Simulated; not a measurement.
# B2+ (quartet): wave-function methods side by side at distance B1–B2 = 1.479 Å, cc-pVQZ, part 2 of 2

Gaussian basis; cc-pVQZ, core rule «outside noble gas», up to 2 orbitals frozen.

### Step 8. CASSCF and MRCISD+Q, 5 electrons in 8 orbitals

in.yaml reads:

```yaml
crystal:
  periodic: [false, false, false]
  atoms:
    - {symbol: B, position_ang: [0.000000, 0.000000, 0.000000]}
    - {symbol: B, position_ang: [0.000000, 0.000000, 1.479000]}
basis:
  gaussian: {orbitals: cc-pVQZ}
total_charge: 1
magnetization: {spin_polarized: false, initial_magnetization: 3}
correlation: {method: fic_mrcisd_q, electrons: outside_noble_gas, active_space: {window: {electrons: 5, orbitals: 8}, shells: [{species: B, l: s, shell: 2}, {species: B, l: p, shell: 2}]}}
```

On the command line:

```sh
> dft run in.yaml --threads 2 --pin off --events-out ev --progress --plain --max-ram 24576MiB --backend cuda --devices 0, --max-vram 18GiB
```

Output, cut to the lines that bear on the results:

```text
Functional definition: HF
  name "HF"
  cite "Fock, Z. Phys. 61, 126 (1930) doi:10.1007/BF01340294"
  parent pbe
[...]
1283 factors; integrals over basis functions are off by at most 1.3e-7 eV
[...]
mean field -1328.81269032 eV, -48.8329656678 hartree, gradient 8.8e-7 eV, S^2 3.750000; 10 other end points of the search recorded, 0 dependent functions left out
reference -1328.81269032 eV, -48.8329656678 hartree; 6, 3 occupied and 104, 107 virtual orbitals, 1283 factors
state -1329.96960496 eV, -48.8754814964 hartree
contracted CI cycle   1: correlation 0.00000000 eV, 0.0000000000 hartree, residual 1.06e1 eV
contracted CI cycle   2: correlation -1.25883346 eV, -0.0462612764 hartree, residual 2.25e0 eV
contracted CI cycle   3: correlation -1.31208652 eV, -0.0482182904 hartree, residual 4.78e-1 eV
contracted CI cycle   4: correlation -1.31463295 eV, -0.0483118697 hartree, residual 1.16e-1 eV
contracted CI cycle   5: correlation -1.31478860 eV, -0.0483175897 hartree, residual 3.03e-2 eV
contracted CI cycle   6: correlation -1.31479875 eV, -0.0483179630 hartree, residual 8.11e-3 eV
contracted CI cycle   7: correlation -1.31479954 eV, -0.0483179917 hartree, residual 2.46e-3 eV
contracted CI cycle   8: correlation -1.31479961 eV, -0.0483179944 hartree, residual 7.54e-4 eV
state -1329.96960496 eV, -48.8754814964 hartree; corrected -1331.31552836 eV, -48.9249432690 hartree
Total energy: -1331.31552836 eV, -48.9249432690 hartree
Checks for a lower state left out: starts, orbital_swaps
```

It took 4.6 s on 1 × H100 (card shared with other runs) with 2 threads of AMD EPYC 7R13, shared host; peak host memory 0.87 GiB.

From the report: 70 determinants; active occupations 1.95, 1.00, 1.00, 0.99, 0.03, 0.02, 0.01, 0.01.

### Step 9. CASSCF and NEVPT2, 5 electrons in 8 orbitals

in.yaml reads:

```yaml
crystal:
  periodic: [false, false, false]
  atoms:
    - {symbol: B, position_ang: [0.000000, 0.000000, 0.000000]}
    - {symbol: B, position_ang: [0.000000, 0.000000, 1.479000]}
basis:
  gaussian: {orbitals: cc-pVQZ}
total_charge: 1
magnetization: {spin_polarized: false, initial_magnetization: 3}
correlation: {method: sc_nevpt2, electrons: outside_noble_gas, active_space: {window: {electrons: 5, orbitals: 8}, shells: [{species: B, l: s, shell: 2}, {species: B, l: p, shell: 2}]}}
```

Same command.

Output, cut to the lines that bear on the results:

```text
Functional definition: HF
  name "HF"
  cite "Fock, Z. Phys. 61, 126 (1930) doi:10.1007/BF01340294"
  parent pbe
[...]
1283 factors; integrals over basis functions are off by at most 1.3e-7 eV
[...]
mean field -1328.81269032 eV, -48.8329656678 hartree, gradient 8.8e-7 eV, S^2 3.750000; 10 other end points of the search recorded, 0 dependent functions left out
reference -1328.81269032 eV, -48.8329656678 hartree; 6, 3 occupied and 104, 107 virtual orbitals, 1283 factors
state -1329.96960496 eV, -48.8754814964 hartree
state -1329.96960496 eV, -48.8754814964 hartree; corrected -1331.01986796 eV, -48.9140779499 hartree
Total energy: -1331.01986796 eV, -48.9140779499 hartree
Checks for a lower state left out: starts, orbital_swaps
```

It took 5.5 s on 1 × H100 (card shared with other runs) with 2 threads of AMD EPYC 7R13, shared host; peak host memory 0.8 GiB.

From the report: 70 determinants; active occupations 1.95, 1.00, 1.00, 0.99, 0.03, 0.02, 0.01, 0.01.

### Step 10. Full CI

in.yaml reads:

```yaml
crystal:
  periodic: [false, false, false]
  atoms:
    - {symbol: B, position_ang: [0.000000, 0.000000, 0.000000]}
    - {symbol: B, position_ang: [0.000000, 0.000000, 1.479000]}
basis:
  gaussian: {orbitals: cc-pVQZ}
total_charge: 1
magnetization: {spin_polarized: false, initial_magnetization: 3}
correlation: {method: fci, electrons: outside_noble_gas}
```

Same command.

Output:

```text
Functional definition: HF
  name "HF"
  cite "Fock, Z. Phys. 61, 126 (1930) doi:10.1007/BF01340294"
  parent pbe
  exchange = exact_x
  correlation = 0
1283 factors; integrals over basis functions are off by at most 1.3e-7 eV
mean field evaluation 1: about -1327.1450 eV, gradient 9.8e0 eV
mean field evaluation 2: about -1327.1473 eV, gradient 9.8e0 eV
mean field evaluation 4: about -1327.4284 eV, gradient 5.8e-1 eV
mean field evaluation 8: about -1327.4312 eV, gradient 1.4e-4 eV
mean field evaluation 16: about -1327.4312 eV, gradient 2.2e-6 eV
mean field evaluation 32: about -1328.8127 eV, gradient 2.4e-5 eV
mean field evaluation 64: about -1328.8125 eV, gradient 1.8e-1 eV
mean field -1328.81269032 eV, -48.8329656678 hartree, gradient 8.8e-7 eV, S^2 3.750000; 10 other end points of the search recorded, 0 dependent functions left out
mean field evaluation 96: about -1328.4194 eV, gradient 1.8e0 eV
determinant -1328.81269032 eV, -48.8329656678 hartree, with singles and doubles -1331.28122765 eV, -48.9236827413 hartree
determinant -1327.43118005 eV, -48.7821961018 hartree, with singles and doubles -1331.04754453 eV, -48.9150950452 hartree
determinant -1328.81269032 eV, -48.8329656678 hartree, with singles and doubles -1331.23180782 eV, -48.9218665962 hartree
determinant -1327.43118005 eV, -48.7821961018 hartree, with singles and doubles -1330.93874740 eV, -48.9110968242 hartree
determinant -1328.81269032 eV, -48.8329656678 hartree, with singles and doubles -1331.23189031 eV, -48.9218696277 hartree
determinant -1327.43118005 eV, -48.7821961018 hartree, with singles and doubles -1330.93874813 eV, -48.9110968512 hartree
2 core orbitals not correlated: weight in the atoms' cores, before any rotation towards them, 1.000 or more for the frozen orbitals, at most 0.000 for the correlated occupied ones
reference -1328.81269032 eV, -48.8329656678 hartree; 4, 1 occupied and 104, 107 virtual orbitals, 1283 factors
```

Wall time 18 min (1 × H100 (card shared with other runs) with 2 threads of AMD EPYC 7R13, shared host).

The run was cut at its time limit; it gives no energy for the table.

### Step 11. How many determinants matter

Natural occupations of the CASSCF valence state about the gap (report; correlated orbitals 1 to 8): 1.949, 0.997, 0.996, 0.993, 0.028, 0.020, 0.012, 0.005. The count of effectively unpaired electrons, Σ n²(2 − n)², is 3.02; a single determinant of this spin has 3.

### Step 12. Misses and costs

The yardstick is UCCSDT(Q), where the cluster series has nearly closed. Rows without a time are mean-field rows or come out of runs for another level: lower rungs of the coupled-cluster runs, CASSCF and MRCISD of the multireference runs, or the Hartree-Fock search.

Differences are taken before rounding.

```
          method  energy from the lowest ROHF (meV)  from UCCSDT(Q) (meV)   time
             ROHF                               0.0               +2520.4       
             UHF                             -46.9               +2473.5       
            RMP2                           -1944.4                +575.9       
            UMP2                           -1946.0                +574.4       
           RCCSD                           -2419.4                +101.0       
           UCCSD                           -2421.9                 +98.5       
        RCCSD(T)                           -2498.5                 +21.9   19 s
        UCCSD(T)                           -2499.7                 +20.7  7.5 s
         BCCD(T)                           -2498.7                 +21.6   11 s
          RCCSDT                           -2517.2                  +3.2       
          UCCSDT                           -2518.4                  +2.0       
       RCCSDT(Q)                           -2519.2                  +1.2   11 s
       UCCSDT(Q)                           -2520.4                     0  7.5 s
  CASSCF valence                           -1156.9               +1363.5       
  NEVPT2 valence                           -2207.2                +313.2  5.5 s
  MRCISD valence                           -2471.7                 +48.7       
MRCISD+Q valence                           -2502.8                 +17.5  4.6 s
```

Among the levels timed on like hardware and quicker than the yardstick, those that no quicker one beats, quickest first: MRCISD+Q valence (4.6 s, +17.5 meV).

### Step 13. What came out

This closing draws on all 2 parts.

```
                         quantity                                                                     value
    UCCSDT(Q) from the ROHF energy                                                                -2.5204 eV
              RMP2 from UCCSDT(Q)                                                                +575.9 meV
              UMP2 from UCCSDT(Q)                                                                +574.4 meV
             RCCSD from UCCSDT(Q)                                                                +101.0 meV
          RCCSD(T) from UCCSDT(Q)                                                                 +21.9 meV
          UCCSD(T) from UCCSDT(Q)                                                                 +20.7 meV
         RCCSDT(Q) from UCCSDT(Q)                                                                  +1.2 meV
    NEVPT2 valence from UCCSDT(Q)                                                                +313.2 meV
  MRCISD+Q valence from UCCSDT(Q)                                                                 +17.5 meV
levels within 1 kcal/mol (43 meV)  RCCSD(T), UCCSD(T), BCCD(T), RCCSDT, UCCSDT, RCCSDT(Q), MRCISD+Q valence
                    T1 diagnostic                                                                     0.018
   effectively unpaired electrons                                                                      3.02
```

What this shows: RCCSD(T) misses by +21.9 meV, 0.9 % of the correlation energy. One determinant dominates. Of the multireference levels listed MRCISD+Q valence comes nearest in total energy (+17.5 meV), which doesn't show that its space is the better one. These misses are within one basis, not against nature; the frozen cores of restricted and unrestricted runs differ, which can shift their rows.

For cost: MRCISD+Q valence gets within 17.5 meV in 4.6 s, where UCCSDT(Q) took 7.5 s.
